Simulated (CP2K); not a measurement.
# O3 (ozone) at PBE/TZV2P-MOLOPT-PBE-GTH (core potential)

Aim: the vertical singlet–triplet gap of O3 (ozone) at PBE/TZV2P-MOLOPT-PBE-GTH (core potential), from 2 runs. 

The results are computed with CP2K 2026.2.

5 further runs of the same task are left out: 2 that didn't finish, 3 set aside as unsound or not needed.

**Experimental background.**

From NIST CCCBDB, for the gas: dipole moment 0.53 D.

How close the calculation comes is told below.

## Step 1: Starting point

The species is O3 (3 atoms), meant as a singlet with charge 0. SMILES: `O=[O+][O-]`. Geometry: relaxed at PBE0-D4/def2-TZVP.

Bond lengths: O1–O2 1.238 Å, O2–O3 1.238 Å. Angles: O1–O2–O3 118.4°.

## Step 2: A single-point energy at PBE/TZV2P-MOLOPT-PBE-GTH (core potential)

molecule.inp

```
&GLOBAL
   PROJECT molecule
   RUN_TYPE ENERGY
   PRINT_LEVEL MEDIUM
&END
&FORCE_EVAL
   METHOD QS
   &DFT
      BASIS_SET_FILE_NAME BASIS_MOLOPT_UZH
      POTENTIAL_FILE_NAME POTENTIAL_UZH
      &QS
         METHOD GPW
         EPS_DEFAULT 1.0E-10
      &END
      &MGRID
         CUTOFF 400
         REL_CUTOFF 50
         NGRIDS 4
      &END
      &POISSON
         PERIODIC NONE
         POISSON_SOLVER MULTIPOLE
      &END
      &SCF
         SCF_GUESS ATOMIC
         EPS_SCF 1.0E-06
         MAX_SCF 100
         ADDED_MOS 10
         &DIAGONALIZATION
            ALGORITHM STANDARD
         &END
         &MIXING
            METHOD BROYDEN_MIXING
            ALPHA 0.4
            NBUFFER 4
         &END
      &END
      &XC
         &XC_FUNCTIONAL PBE
         &END
      &END
      &PRINT
         &MOMENTS
            PERIODIC F
            REFERENCE COM
            MAX_MOMENT 1
         &END
         &MO ON
            ENERGIES T
            OCCUPATION_NUMBERS T
            NDIGITS 6
            &EACH
               QS_SCF 0
            &END
            ADD_LAST NUMERIC
         &END
         &HIRSHFELD OFF
         &END
      &END
   &END
   &SUBSYS
      &CELL
         ABC 8.5 8.4 7.7
         PERIODIC NONE
      &END
      &COORD
         SCALED T
         O    0.58638235   0.41729762   0.54283117
         O    0.45960588   0.44328571   0.46894805
         O    0.41361765   0.58270238   0.45716883
      &END
      &KIND O
         BASIS_SET TZV2P-MOLOPT-PBE-GTH-q6
         POTENTIAL GTH-PBE-q6
      &END
   &END
&END
```

Started as:

```bash
OMP_NUM_THREADS=1 cp2k.psmp molecule.inp > molecule.out
```

The program printed:

```text
CP2K| version string:                                       CP2K version 2026.2
[...]
 GLOBAL| Method name                                                        CP2K
[...]
 GLOBAL| Run type                                                         ENERGY
[...]
 DFT| Spin restricted Kohn-Sham (RKS) calculation                            RKS
 DFT| Multiplicity                                                             1
[...]
 DFT| Charge                                                                   0
[...]
 FUNCTIONAL| PBE:
 QS| Method:                                                                 GPW
[...]
 QS| Density cutoff [a.u.]:                                                200.0
[...]
 QS| Relative density cutoff [a.u.]:                                        25.0
[...]
                             - Atoms:                                          3
[...]
                             - Spherical basis functions:                     87
[...]
 Number of electrons:                                                         18
[...]
     1 NoMix/Diag. 0.40E+00    0.6     0.77305757       -48.0953024552 -4.81E+01
[...]
    24 Broy./Diag. 0.40E+00    0.7     0.00000066       -47.8350295494  5.94E-07
  *** SCF run converged in    24 steps ***
[...]
  Overlap energy of the core charge distribution:               0.00000000040569
  Self energy of the core charge distribution:               -124.62500263098586
  Core Hamiltonian energy:                                     35.14140885548350
  Hartree energy:                                              51.94206260084928
  Exchange-correlation energy:                                -10.29349837513115
  Total energy:                                               -47.83502954937853
[...]
                     Mulliken Population Analysis
 #  Atom  Element  Kind  Atomic population                           Net charge
       1     O        1          6.205267                             -0.205267
       2     O        1          5.588978                              0.411022
       3     O        1          6.205755                             -0.205755
 # Total charge                             18.000000                  0.000000
[...]
  Dipole moment [Debye]
    X= -0.3377722E+00 Y= -0.4692707E+00 Z= -0.2368883E+00  Total=      0.6248369
 ENERGY| Total FORCE_EVAL ( QS ) energy [hartree]            -47.835029549378532
[...]
```

Wall time 17 s (1 thread of Arm Neoverse V1, shared host); peak memory 0.74 GiB.

## Step 3: The triplet, same level

molecule.xyz

```xyz
3

O      0.848700    -0.535900     0.409500
O     -0.228900    -0.317600    -0.159400
O     -0.619800     0.853500    -0.250100
```

mol.inp

```
&GLOBAL
  PROJECT mol
  RUN_TYPE ENERGY
  PRINT_LEVEL MEDIUM
&END

&FORCE_EVAL
  METHOD Quickstep
  &DFT
    BASIS_SET_FILE_NAME BASIS_MOLOPT_UZH
    POTENTIAL_FILE_NAME POTENTIAL_UZH
    MULTIPLICITY 3
    SPIN_POLARIZED T
    &QS
      METHOD GPW
      EPS_DEFAULT 1.0E-10
    &END
    &MGRID
      CUTOFF 400
      REL_CUTOFF 50
      NGRIDS 4
    &END
    &POISSON
      PERIODIC NONE
      POISSON_SOLVER MULTIPOLE
    &END
    &SCF
      SCF_GUESS ATOMIC
      EPS_SCF 1.0E-06
      MAX_SCF 40
      &OT
        MINIMIZER DIIS
        PRECONDITIONER FULL_ALL
      &END
      &OUTER_SCF
        EPS_SCF 1.0E-06
        MAX_SCF 10
      &END
    &END
    &XC
      &XC_FUNCTIONAL PBE
      &END
    &END
    &PRINT
      &MOMENTS
        PERIODIC F
        REFERENCE COM
        MAX_MOMENT 1
      &END
      &MO_CUBES
        NLUMO 1
        NHOMO -1
        WRITE_CUBE F
      &END
      &HIRSHFELD OFF
      &END
    &END
  &END
  &SUBSYS
    &CELL
      ABC 8.5 8.4 7.7
      PERIODIC NONE
    &END
    &TOPOLOGY
      COORD_FILE_NAME molecule.xyz
      COORD_FILE_FORMAT XYZ
      &CENTER_COORDINATES
      &END
    &END
    &KIND O
      BASIS_SET TZV2P-MOLOPT-PBE-GTH-q6
      POTENTIAL GTH-PBE-q6
    &END
  &END
&END
```

Started as:

```bash
OMP_NUM_THREADS=1 cp2k.psmp mol.inp > mol.out
```

The program printed, shortened:

```text
CP2K| version string:                                       CP2K version 2026.2
[...]
 GLOBAL| Method name                                                        CP2K
[...]
 GLOBAL| Run type                                                         ENERGY
[...]
 DFT| Spin unrestricted (spin-polarized) Kohn-Sham calculation               UKS
 DFT| Multiplicity                                                             3
[...]
 DFT| Charge                                                                   0
[...]
 FUNCTIONAL| PBE:
 QS| Method:                                                                 GPW
[...]
 QS| Density cutoff [a.u.]:                                                200.0
[...]
 QS| Relative density cutoff [a.u.]:                                        25.0
[...]
                             - Atoms:                                          3
[...]
                             - Spherical basis functions:                     87
[...]
 Number of electrons:                                                         10
[...]
     1 OT DIIS     0.15E+00    1.0     0.07148158       -46.6133455888 -4.66E+01
[...]
    38 OT DIIS     0.15E+00    1.1     0.00000091       -47.7820250948 -1.01E-09
  *** SCF run converged in    38 steps ***
[...]
  Overlap energy of the core charge distribution:               0.00000000040569
  Self energy of the core charge distribution:               -124.62500263098586
  Core Hamiltonian energy:                                     35.41823943281719
  Hartree energy:                                              51.77182088994547
  Exchange-correlation energy:                                -10.34708278701596
  Total energy:                                               -47.78202509483347
[...]
                     Mulliken Population Analysis
 #  Atom  Element  Kind  Atomic population (alpha,beta) Net charge  Spin moment
       1     O        1         3.489358     2.733836    -0.223194     0.755521
       2     O        1         3.020993     2.533441     0.445566     0.487552
       3     O        1         3.489650     2.732723    -0.222373     0.756927
 # Total charge and spin       10.000000     8.000000    -0.000000     2.000000
[...]
  Dipole moment [Debye]
    X= -0.2321604E+00 Y= -0.3184777E+00 Z= -0.1625922E+00  Total=      0.4263364
[...]
 HOMO - LUMO gap [eV] :    0.638860
 ENERGY| Total FORCE_EVAL ( QS ) energy [hartree]            -47.782025094833472
[...]
```

It took 44 s on 1 thread of Arm Neoverse V1, shared host; peak memory 0.65 GiB.

## Step 4: Summary of results

At PBE/TZV2P-MOLOPT-PBE-GTH (core potential):

| quantity | value |
| --- | --- |
| singlet: total energy | -47.83503 Eh |
| singlet: dipole moment | 0.62 D |
| singlet: HOMO energy | -7.77 eV |
| singlet: LUMO energy | -5.81 eV |
| singlet: HOMO–LUMO gap | 1.96 eV |
| triplet: total energy | -47.78203 Eh |
| triplet: dipole moment | 0.43 D |
| triplet: HOMO energy (highest over α and β) | -6.14 eV |
| triplet: ⟨S²⟩ | 2.007 |
| vertical energy of the triplet above the singlet | 1.442 eV |

In words: At this shape the triplet lies 1.44 eV (139 kJ/mol) above the singlet. At PBE/TZV2P-MOLOPT-PBE-GTH: The measured dipole moment is 0.53 D (NIST CCCBDB); the computed value is 0.09 D (18 %) too high.
